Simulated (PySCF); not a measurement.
**C2H3Cl (SMILES C=CCl) at 6 levels**

Wanted: a comparison of 6 runs (HF/STO-3G, CAM-B3LYP/def2-SVPD, M06-2X/def2-SVPD, r2SCAN/def2-SVPD, wB97M-V/def2-SVPD, wB97X/def2-SVPD) of C2H3Cl. Input form: a Python script.

The calculation is run with PySCF 2.14.0.

1 further run of the same task is left out (set aside as unsound or not needed).

## 1. The system as given

The species is C2H3Cl (6 atoms), meant as a singlet with charge 0. As SMILES, `C=CCl`. Geometry: relaxed at PBE0-D4/def2-TZVP.

Bond lengths: C1–C2 1.320 Å, C2–Cl3 1.721 Å, C1–H4 1.083 Å, C1–H5 1.083 Å, C2–H6 1.083 Å. Angles: C1–C2–Cl3 123.5°, C1–C2–H6 123.6°, Cl3–C2–H6 112.9°, C2–C1–H4 122.1°, C2–C1–H5 119.4°, H4–C1–H5 118.4°.

## 2. The energy at HF/STO-3G (run 1)

Input file calc.py:

```python
from pyscf import gto

system = gto.Mole()
system.atom = '''
C     -0.461860     0.202020    -0.539180
C      0.378470    -0.011560     0.455830
Cl     0.897380    -1.579540     0.939640
H     -0.883050    -0.607730    -1.121290
H     -0.744690     1.217510    -0.788270
H      0.813760     0.779300     1.053260
'''
system.verbose = 3
system.basis = 'sto-3g'
system.spin = 0
system.max_memory = 1860
system.build()

calc0 = system.RHF()
calc0.conv_tol = 1e-10
calc0.kernel()
if not calc0.converged:
    calc0 = calc0.newton().run(calc0.mo_coeff, calc0.mo_occ)

e_final = calc0.e_tot
print('E(%s) = %.9f' % ('HF', e_final))
```

The run is started by

```console
$ OMP_NUM_THREADS=1 python calc.py
```

The log of the run:

```text
converged SCF energy = -531.076297043561
E(HF) = -531.076297044
```

It took 0.68 s on 1 thread of Arm Neoverse V1, shared host; peak memory 0.14 GiB.

## 3. A single-point energy at CAM-B3LYP/def2-SVPD (run 2)

Input file calc.py:

```python
from pyscf import gto, dft

mol = gto.M(
    atom='''
C       -0.461860       0.202020      -0.539180
C        0.378470      -0.011560       0.455830
Cl       0.897380      -1.579540       0.939640
H       -0.883050      -0.607730      -1.121290
H       -0.744690       1.217510      -0.788270
H        0.813760       0.779300       1.053260
''',
    max_memory=1860,
    charge=0,
    verbose=4,
    basis='def2-svpd',
)

mf = dft.RKS(mol)
mf.xc = 'cam-b3lyp'
mf.conv_tol = 1e-10
mf.grids.level = 5
mf.kernel()
if not mf.converged:
    mf = mf.newton().run(mf.mo_coeff, mf.mo_occ)

e_final = mf.e_tot
print('E(%s) = %.9f' % ('CAM-B3LYP', e_final))
```

The run is started by

```console
$ OMP_NUM_THREADS=1 python calc.py
```

The log of the run:

```text
PySCF version 2.14.0

[INPUT] num. atoms = 6
[INPUT] num. electrons = 32
[INPUT] charge = 0
[INPUT] spin (= nelec alpha-beta = 2S) = 0
[INPUT] symmetry False subgroup None
[INPUT] Mole.unit = angstrom
[INPUT] Symbol           X                Y                Z      unit          X                Y                Z       unit  Magmom
[INPUT]  1 C     -0.461860000000   0.202020000000  -0.539180000000 AA   -0.872788907892   0.381762471685  -1.018902531843 Bohr   0.0
[INPUT]  2 C      0.378470000000  -0.011560000000   0.455830000000 AA    0.715204646364  -0.021845234000   0.861393859360 Bohr   0.0
[INPUT]  3 Cl     0.897380000000  -1.579540000000   0.939640000000 AA    1.695802429662  -2.984898002795   1.775662255686 Bohr   0.0
[INPUT]  4 H     -0.883050000000  -0.607730000000  -1.121290000000 AA   -1.668722654297  -1.148443257682  -2.118931006214 Bohr   0.0
[INPUT]  5 H     -0.744690000000   1.217510000000  -0.788270000000 AA   -1.407260147702   2.300760453919  -1.489614412211 Bohr   0.0
[INPUT]  6 H      0.813760000000   0.779300000000   1.053260000000 AA    1.537783531126   1.472663568874   1.990372937959 Bohr   0.0

nuclear repulsion = 89.2688570161712
number of shells = 39
number of NR pGTOs = 135
number of NR cGTOs = 91
basis = def2-svpd
ecp = {}

******** <class 'pyscf.dft.rks.RKS'> ********
method = RKS
initial guess = minao
damping factor = 0
level_shift factor = 0
DIIS = <class 'pyscf.scf.diis.CDIIS'>
diis_start_cycle = 1
diis_space = 8
diis_damp = 0
SCF conv_tol = 1e-10
SCF conv_tol_grad = None
SCF max_cycles = 50
direct_scf = True
direct_scf_tol = 1e-13
XC library pyscf.dft.libxc version 7.0.0
    S. Lehtola, C. Steigemann, M. J.T. Oliveira, and M. A.L. Marques.,  SoftwareX 7, 1–5 (2018)
XC functionals = cam-b3lyp
    T. Yanai, D. P. Tew, and N. C. Handy.,  Chem. Phys. Lett. 393, 51 (2004)
radial grids:
    Treutler-Ahlrichs [JCP 102, 346 (1995); DOI:10.1063/1.469408] (M4) radial grids

becke partition: Becke, JCP 88, 2547 (1988); DOI:10.1063/1.454033
pruning grids: <function nwchem_prune>
grids dens level: 5
symmetrized grids: False
atomic radii adjust function: <function treutler_atomic_radii_adjust>
small_rho_cutoff = 0
Set gradient conv threshold to 1e-05
Initial guess from minao.
tot grids = 199624
init E= -538.20720790904
  HOMO = -0.295689130065401  LUMO = -0.0386110233593748  gap/eV = 6.99545
cycle= 1 E= -537.94060415886  delta_E= 0.267  |g|= 0.256  |ddm|= 3.19
  HOMO = -0.320088779383066  LUMO = 0.0242426989418987  gap/eV = 9.36974
cycle= 2 E= -537.942352242704  delta_E= -0.00175  |g|= 0.272  |ddm|= 0.741
  HOMO = -0.325340349548713  LUMO = 0.031234915357818  gap/eV = 9.70291
cycle= 3 E= -537.959639136947  delta_E= -0.0173  |g|= 0.0366  |ddm|= 0.39
  HOMO = -0.331211442814695  LUMO = 0.0287118372270196  gap/eV = 9.79401
cycle= 4 E= -537.960008463098  delta_E= -0.000369  |g|= 0.012  |ddm|= 0.0629
  HOMO = -0.329546000866909  LUMO = 0.0297769915385944  gap/eV = 9.77768
cycle= 5 E= -537.960049180084  delta_E= -4.07e-05  |g|= 0.00242  |ddm|= 0.0315
  HOMO = -0.329490888647922  LUMO = 0.0299865638831469  gap/eV = 9.78188
cycle= 6 E= -537.960050873289  delta_E= -1.69e-06  |g|= 0.000946  |ddm|= 0.00575
  HOMO = -0.329588205210811  LUMO = 0.029837801007718  gap/eV = 9.78048
cycle= 7 E= -537.960051148729  delta_E= -2.75e-07  |g|= 0.000247  |ddm|= 0.00201
  HOMO = -0.329545124486524  LUMO = 0.0298864302718722  gap/eV = 9.78063
cycle= 8 E= -537.960051171974  delta_E= -2.32e-08  |g|= 6.39e-05  |ddm|= 0.000558
  HOMO = -0.329551555152052  LUMO = 0.029883601116889  gap/eV = 9.78073
cycle= 9 E= -537.960051173587  delta_E= -1.61e-09  |g|= 1.04e-05  |ddm|= 0.000209
  HOMO = -0.329552013185198  LUMO = 0.0298832284871753  gap/eV = 9.78073
cycle= 10 E= -537.960051173635  delta_E= -4.79e-11  |g|= 2.02e-06  |ddm|= 3.17e-05
  HOMO = -0.329552006702227  LUMO = 0.029883240729152  gap/eV = 9.78073
Extra cycle  E= -537.960051173636  delta_E= -9.09e-13  |g|= 1.36e-06  |ddm|= 8.03e-06
converged SCF energy = -537.960051173636
E(CAM-B3LYP) = -537.960051174
```

Run time: 18 s. Hardware: 1 thread of Arm Neoverse V1, shared host; peak memory 0.47 GiB.

Run 3 isn't shown in full; the table further down has it.

## 4. The energy at r2SCAN/def2-SVPD (run 4)

Input file input.xyz:

```xyz
6
C2H3Cl
C     -0.461860     0.202020    -0.539180
C      0.378470    -0.011560     0.455830
Cl     0.897380    -1.579540     0.939640
H     -0.883050    -0.607730    -1.121290
H     -0.744690     1.217510    -0.788270
H      0.813760     0.779300     1.053260
```

Input file calc.py:

```python
from pyscf import gto, dft

system = gto.Mole()
system.atom = 'input.xyz'
system.max_memory = 1860
system.verbose = 3
system.basis = 'def2-svpd'
system.spin = 0
system.build()

ks = dft.RKS(system, xc='r2scan')
ks.grids.level = 5
ks.conv_tol = 1e-10
ks.kernel()
if not ks.converged:
    ks = ks.newton().run(ks.mo_coeff, ks.mo_occ)

e_final = ks.e_tot
print(f'total energy: {e_final:.8f} hartree')
```

The run is started by

```console
$ OMP_NUM_THREADS=1 python calc.py
```

The log of the run:

```text
converged SCF energy = -537.913730773888
total energy: -537.91373077 hartree
```

It took 27 s on 1 thread of Arm Neoverse V1, shared host; peak memory 0.5 GiB.

Run 5 isn't shown in full; the table further down has it.

## 5. A single-point energy at wB97X/def2-SVPD (run 6)

Input file run.py:

```python
from pyscf import gto, dft

mol = gto.Mole()
mol.atom = [
    ('C', (-0.461860, 0.202020, -0.539180)),
    ('C', (0.378470, -0.011560, 0.455830)),
    ('Cl', (0.897380, -1.579540, 0.939640)),
    ('H', (-0.883050, -0.607730, -1.121290)),
    ('H', (-0.744690, 1.217510, -0.788270)),
    ('H', (0.813760, 0.779300, 1.053260)),
]
mol.max_memory = 1860
mol.verbose = 4
mol.spin = 0
mol.basis = 'def2-svpd'
mol.build()

mf = dft.RKS(mol)
mf.xc = 'wb97x'
mf.conv_tol = 1e-10
mf.grids.level = 5
mf.kernel()
if not mf.converged:
    mf = mf.newton().run(mf.mo_coeff, mf.mo_occ)

etot = mf.e_tot
print('E(%s) = %.9f' % ('WB97X', etot))
```

The run is started by

```console
$ OMP_NUM_THREADS=1 python run.py
```

The log of the run:

```text
PySCF version 2.14.0

[INPUT] num. atoms = 6
[INPUT] num. electrons = 32
[INPUT] charge = 0
[INPUT] spin (= nelec alpha-beta = 2S) = 0
[INPUT] symmetry False subgroup None
[INPUT] Mole.unit = angstrom
[INPUT] Symbol           X                Y                Z      unit          X                Y                Z       unit  Magmom
[INPUT]  1 C     -0.461860000000   0.202020000000  -0.539180000000 AA   -0.872788907892   0.381762471685  -1.018902531843 Bohr   0.0
[INPUT]  2 C      0.378470000000  -0.011560000000   0.455830000000 AA    0.715204646364  -0.021845234000   0.861393859360 Bohr   0.0
[INPUT]  3 Cl     0.897380000000  -1.579540000000   0.939640000000 AA    1.695802429662  -2.984898002795   1.775662255686 Bohr   0.0
[INPUT]  4 H     -0.883050000000  -0.607730000000  -1.121290000000 AA   -1.668722654297  -1.148443257682  -2.118931006214 Bohr   0.0
[INPUT]  5 H     -0.744690000000   1.217510000000  -0.788270000000 AA   -1.407260147702   2.300760453919  -1.489614412211 Bohr   0.0
[INPUT]  6 H      0.813760000000   0.779300000000   1.053260000000 AA    1.537783531126   1.472663568874   1.990372937959 Bohr   0.0

nuclear repulsion = 89.2688570161712
number of shells = 39
number of NR pGTOs = 135
number of NR cGTOs = 91
basis = def2-svpd
ecp = {}

******** <class 'pyscf.dft.rks.RKS'> ********
method = RKS
initial guess = minao
damping factor = 0
level_shift factor = 0
DIIS = <class 'pyscf.scf.diis.CDIIS'>
diis_start_cycle = 1
diis_space = 8
diis_damp = 0
SCF conv_tol = 1e-10
SCF conv_tol_grad = None
SCF max_cycles = 50
direct_scf = True
direct_scf_tol = 1e-13
XC library pyscf.dft.libxc version 7.0.0
    S. Lehtola, C. Steigemann, M. J.T. Oliveira, and M. A.L. Marques.,  SoftwareX 7, 1–5 (2018)
XC functionals = wb97x
radial grids:
    Treutler-Ahlrichs [JCP 102, 346 (1995); DOI:10.1063/1.469408] (M4) radial grids

becke partition: Becke, JCP 88, 2547 (1988); DOI:10.1063/1.454033
pruning grids: <function nwchem_prune>
grids dens level: 5
symmetrized grids: False
atomic radii adjust function: <function treutler_atomic_radii_adjust>
small_rho_cutoff = 0
Set gradient conv threshold to 1e-05
Initial guess from minao.
tot grids = 199624
init E= -538.243498901109
  HOMO = -0.291854481178328  LUMO = -0.0127106958945777  gap/eV = 7.59589
cycle= 1 E= -537.946459357881  delta_E= 0.297  |g|= 0.28  |ddm|= 3.06
  HOMO = -0.369495998620282  LUMO = 0.0468726600324358  gap/eV = 11.32997
cycle= 2 E= -537.956771666359  delta_E= -0.0103  |g|= 0.25  |ddm|= 0.837
  HOMO = -0.366150065439441  LUMO = 0.068329991037591  gap/eV = 11.82280
cycle= 3 E= -537.971240583682  delta_E= -0.0145  |g|= 0.0283  |ddm|= 0.414
  HOMO = -0.368631843460708  LUMO = 0.0694876579520129  gap/eV = 11.92184
cycle= 4 E= -537.97153761966  delta_E= -0.000297  |g|= 0.0121  |ddm|= 0.0689
  HOMO = -0.367986499195476  LUMO = 0.0694000878167578  gap/eV = 11.90190
cycle= 5 E= -537.971582932697  delta_E= -4.53e-05  |g|= 0.0031  |ddm|= 0.0336
  HOMO = -0.367553717131196  LUMO = 0.0699510936467784  gap/eV = 11.90511
cycle= 6 E= -537.971587199872  delta_E= -4.27e-06  |g|= 0.00108  |ddm|= 0.00955
  HOMO = -0.367713698306049  LUMO = 0.0697709117355148  gap/eV = 11.90456
cycle= 7 E= -537.971587755189  delta_E= -5.55e-07  |g|= 0.000223  |ddm|= 0.00325
  HOMO = -0.367673761124531  LUMO = 0.0698175435580812  gap/eV = 11.90474
cycle= 8 E= -537.971587791822  delta_E= -3.66e-08  |g|= 6.7e-05  |ddm|= 0.000818
  HOMO = -0.367685985376698  LUMO = 0.0698114217605217  gap/eV = 11.90491
cycle= 9 E= -537.971587794378  delta_E= -2.56e-09  |g|= 1.67e-05  |ddm|= 0.000271
  HOMO = -0.367685585600195  LUMO = 0.0698112300743636  gap/eV = 11.90489
cycle= 10 E= -537.971587794559  delta_E= -1.8e-10  |g|= 3.93e-06  |ddm|= 5.97e-05
  HOMO = -0.367685815065679  LUMO = 0.069811444524563  gap/eV = 11.90491
cycle= 11 E= -537.971587794572  delta_E= -1.31e-11  |g|= 7.86e-07  |ddm|= 1.81e-05
  HOMO = -0.367685804144964  LUMO = 0.0698113648449121  gap/eV = 11.90490
Extra cycle  E= -537.971587794575  delta_E= -2.96e-12  |g|= 5.11e-07  |ddm|= 2.92e-06
converged SCF energy = -537.971587794575
E(WB97X) = -537.971587795
```

It took 19 s on 1 thread of Arm Neoverse V1, shared host; peak memory 0.47 GiB.

## 6. The series

```csv
run,level,integration grid,nlc grid,energy (Eh),dipole moment (D),HOMO energy (eV),LUMO energy (eV),wall time
1,HF/STO-3G,–,–,-531.076297,2.06,-8.89,7.77,0.68 s
2,CAM-B3LYP/def2-SVPD,5,–,-537.960051,1.50,-8.97,0.81,18 s
3,M06-2X/def2-SVPD,5,–,-537.939538,1.54,-8.86,0.58,27 s
4,r2SCAN/def2-SVPD,5,–,-537.913731,1.44,-6.71,-1.10,27 s
5,wB97M-V/def2-SVPD,5,1,-537.931518,1.50,-9.88,1.78,63 s
6,wB97X/def2-SVPD,5,–,-537.971588,1.53,-10.01,1.90,19 s
```

## 7. What came out

| quantity | value |
| --- | --- |
| run 6: total energy | -537.97159 Eh |
| run 6: dipole moment | 1.53 D |
| run 6: HOMO energy | -10.01 eV |
| run 6: LUMO energy | 1.90 eV |
| run 6: HOMO–LUMO gap | 11.90 eV |

What this shows: The dipole moment (its size) runs from 1.44 D (r2SCAN/def2-SVPD) to 2.06 D (HF/STO-3G). The two ends differ in method and basis. The HOMO–LUMO gap runs from 5.61 eV (r2SCAN/def2-SVPD) to 16.66 eV (HF/STO-3G). Totals of different functionals can't be ranked against each other. In run 1 the basis is minimal, so the values are rough. All runs together took 2.6 min, the longest 63 s.
